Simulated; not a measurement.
# C₆H₁₂: a spread of methods and bases, part 2 of 2

Gaussian basis; the settings change from run to run. Earlier steps stand in the parts before.

## Step 9: SVWN5/6-31G*

Options: unrestricted orbitals.

The input, in.yaml:

```yaml
crystal:
  periodic: [false, false, false]
  atoms:
    - {symbol: C, position_ang: [0.409655, 0.113088, 2.859242]}
    - {symbol: C, position_ang: [-0.082225, -0.437044, 1.564897]}
    - {symbol: C, position_ang: [0.620794, -0.493138, 0.440401]}
    - {symbol: C, position_ang: [0.131343, -1.037722, -0.859813]}
    - {symbol: C, position_ang: [0.116856, 0.003355, -1.980139]}
    - {symbol: C, position_ang: [-0.865139, 1.134551, -1.732038]}
    - {symbol: H, position_ang: [-0.220641, 0.939367, 3.203725]}
    - {symbol: H, position_ang: [0.386390, -0.646423, 3.647522]}
    - {symbol: H, position_ang: [1.434249, 0.480443, 2.772183]}
    - {symbol: H, position_ang: [-1.101223, -0.823353, 1.557503]}
    - {symbol: H, position_ang: [1.639791, -0.103017, 0.442963]}
    - {symbol: H, position_ang: [0.774281, -1.871712, -1.166730]}
    - {symbol: H, position_ang: [-0.875566, -1.449296, -0.728111]}
    - {symbol: H, position_ang: [1.127116, 0.410798, -2.102356]}
    - {symbol: H, position_ang: [-0.125786, -0.496773, -2.923329]}
    - {symbol: H, position_ang: [-0.633691, 1.661861, -0.803670]}
    - {symbol: H, position_ang: [-1.886910, 0.753188, -1.645294]}
    - {symbol: H, position_ang: [-0.849305, 1.861826, -2.546957]}
basis:
  gaussian: {orbitals: "6-31G*"}
magnetization: {spin_polarized: true, initial_magnetization: 0}
hamiltonian: {xc: {name: SVWN5}}
output: {forces: true}
```

Command:

```sh
> dft run in.yaml --threads 2 --pin off --events-out ev --progress --plain --max-ram 32768MiB --backend cpu
```

Standard output (excerpt; [...] marks lines left out):

```text
Functional definition: SVWN5
  name "SVWN5"
  cite "Dirac, Proc. Camb. Phil. Soc. 26, 376 (1930) doi:10.1017/S0305004100016108"
  cite "Slater, Phys. Rev. 81, 385 (1951) doi:10.1103/PhysRev.81.385"
  cite "Vosko, Wilk & Nusair, Can. J. Phys. 58, 1200 (1980) doi:10.1139/p80-159"
[...]
1530 factors; their error is unknown
[...]
mean field -6356.46805678 eV, -233.5958925177 hartree, gradient 1.4e-5 eV, S^2 0.000000; 0 other end points of the search recorded, 0 dependent functions left out
[...]
reference -6356.46808206 eV, -233.5958934469 hartree; 24, 24 occupied and 90, 90 virtual orbitals, 1530 factors
Total energy: -6356.46808206 eV, -233.5958934469 hartree
Atom 0 at     0.409655     0.113088     2.859242 Å, force    -0.216468    -0.235920    -0.533096 eV/Å
Atom 1 at    -0.082225    -0.437044     1.564897 Å, force     0.142395     0.248143     0.578082 eV/Å
[...]
Atom 8 at     1.434249     0.480443     2.772183 Å, force     0.415262     0.147846    -0.037197 eV/Å
Atom 9 at    -1.101223    -0.823353     1.557503 Å, force    -0.436870    -0.169923    -0.010832 eV/Å
Atom 10 at     1.639791    -0.103017     0.442963 Å, force     0.442318     0.178396    -0.008376 eV/Å
Atom 11 at     0.774281    -1.871712    -1.166730 Å, force     0.243885    -0.339995    -0.137513 eV/Å
Atom 12 at    -0.875566    -1.449296    -0.728111 Å, force    -0.429055    -0.160714     0.056373 eV/Å
Atom 13 at     1.127116     0.410798    -2.102356 Å, force     0.400970     0.157160    -0.040935 eV/Å
Atom 14 at    -0.125786    -0.496773    -2.923329 Å, force    -0.084224    -0.195658    -0.371601 eV/Å
Atom 15 at    -0.633691     1.661861    -0.803670 Å, force     0.103470     0.172111     0.402516 eV/Å
Atom 16 at    -1.886910     0.753188    -1.645294 Å, force    -0.390236    -0.154778     0.043314 eV/Å
Atom 17 at    -0.849305     1.861826    -2.546957 Å, force    -0.002396     0.280890    -0.308618 eV/Å
Dipole moment:     0.005487     0.000257     0.021254 e Å
```

It took 2 s on 2 threads of AMD EPYC 7R13, shared host.

Largest force 0.661 eV/Å, dipole 0.11 D, ⟨S²⟩ 0.000.

## Step 10: wB97M-V/def2-SVP

Options: relativity set to scalar, high accuracy, the search for lower states set to light.

in.yaml: that of step 9 with these lines changed.

```diff
@@ -22,5 +22,6 @@
 basis:
-  gaussian: {orbitals: "6-31G*"}
-magnetization: {spin_polarized: true, initial_magnetization: 0}
-hamiltonian: {xc: {name: SVWN5}}
+  gaussian: {orbitals: def2-SVP}
+hamiltonian: {xc: {name: wB97M-V}, pseudopotentials: {relativity: scalar}}
+accuracy: high
+scf: {lower_state_search: light}
 output: {forces: true}
```

Launched as before.

Standard output (excerpt; [...] marks lines left out):

```text
Functional definition: wB97M-V
  name "wB97M-V"
  cite "Mardirossian & Head-Gordon, J. Chem. Phys. 144, 214110 (2016) doi:10.1063/1.4952647"
  cite "Becke, J. Chem. Phys. 107, 8554 (1997) doi:10.1063/1.475007"
  cite "Vydrov & Van Voorhis, J. Chem. Phys. 133, 244103 (2010) doi:10.1063/1.3521275"
  # Of w^i u^j: cxij and so on, Table III.
[...]
  gx(w, u) = 1 - cx + cx01*u + cx10*w
  gss(w, u) = css00 + css04*u^4 + css10*w + css20*w^2 + css43*w^4*u^3
  gos(w, u) = cos00 + cos10*w + (cos20 + cos21*u)*w^2 + (cos60 + cos61*u)*w^6
[...]
      + integral(e_c_pw_mod_opposite_spin*gos(b97_w_opposite, b97_u_opposite)) + vv10(b, c)
3674 factors; integrals over basis functions are off by at most 2.9e-8 eV
551 factors; integrals over basis functions are off by at most 2.3e-9 eV
[...]
Atom 8 at     1.434249     0.480443     2.772183 Å, force     0.236302     0.089639    -0.004205 eV/Å
Atom 9 at    -1.101223    -0.823353     1.557503 Å, force    -0.270207    -0.107601    -0.012455 eV/Å
Atom 10 at     1.639791    -0.103017     0.442963 Å, force     0.265935     0.105132     0.004080 eV/Å
Atom 11 at     0.774281    -1.871712    -1.166730 Å, force     0.121926    -0.184813    -0.050950 eV/Å
Atom 12 at    -0.875566    -1.449296    -0.728111 Å, force    -0.220070    -0.107671     0.022372 eV/Å
Atom 13 at     1.127116     0.410798    -2.102356 Å, force     0.232057     0.084222    -0.046102 eV/Å
Atom 14 at    -0.125786    -0.496773    -2.923329 Å, force    -0.034257    -0.099451    -0.218414 eV/Å
Atom 15 at    -0.633691     1.661861    -0.803670 Å, force     0.044780     0.138826     0.219904 eV/Å
Atom 16 at    -1.886910     0.753188    -1.645294 Å, force    -0.239465    -0.077040     0.022925 eV/Å
Atom 17 at    -0.849305     1.861826    -2.546957 Å, force    -0.009903     0.179635    -0.175811 eV/Å
Dipole moment:     0.001107     0.003772     0.016373 e Å
```

It took 62 s on 2 threads of AMD EPYC 7R13, shared host; peak memory 1.2 GiB.

Largest force 0.291 eV/Å, dipole 0.08 D.

## Step 11: The runs in one table

```
             level  charge  multiplicity              geometry  functions  energy (eV)   time
     wB97X-V/6-31G       0             1  shaken, point charge         78    -6413.774    6 s
B3LYP5/aug-pcseg-2       0             1               relaxed        552    -6415.806    9 s
 revPBE/def2-TZVPD       0             1               relaxed        330    -6418.923    6 s
    SPW92/def2-SVP       0             1               relaxed        144    -6351.683  0.8 s
 wB97X/aug-pcseg-2       0             1  shaken, point charge        552    -6412.572    9 s
B3LYP/x2c-TZVPPall       1             2               relaxed        354    -6414.699   16 s
 SPW92/aug-cc-pVTZ      -1             2                shaken        552    -6358.002   24 s
      SVWN5/6-31G*       0             1               relaxed        114    -6356.468    2 s
  wB97M-V/def2-SVP       0             1               relaxed        144    -6411.251   62 s
```

## Step 12: Summary of results

This closing draws on all 2 parts.

| quantity | value |
| --- | --- |
| runs | 9 |
| quickest | SPW92/def2-SVP, 0.8 s |
| slowest | wB97M-V/def2-SVP, 62 s |
| spread of total energies, same state and geometry | 67.2 eV |
| dipole, same state and geometry | 0.02 to 0.11 D |

What this shows: wB97M-V/def2-SVP took 77 times as long as SPW92/def2-SVP. The jobs differ in tasks and options as well as level. Total energies at one charge and spin differ by 67 eV between levels, so only differences within one level mean anything. At the PBE0-D4/def2-TZVP geometry and in the same state, runs without warnings or point charges leave forces up to 0.66 eV/Å (SVWN5/6-31G*).
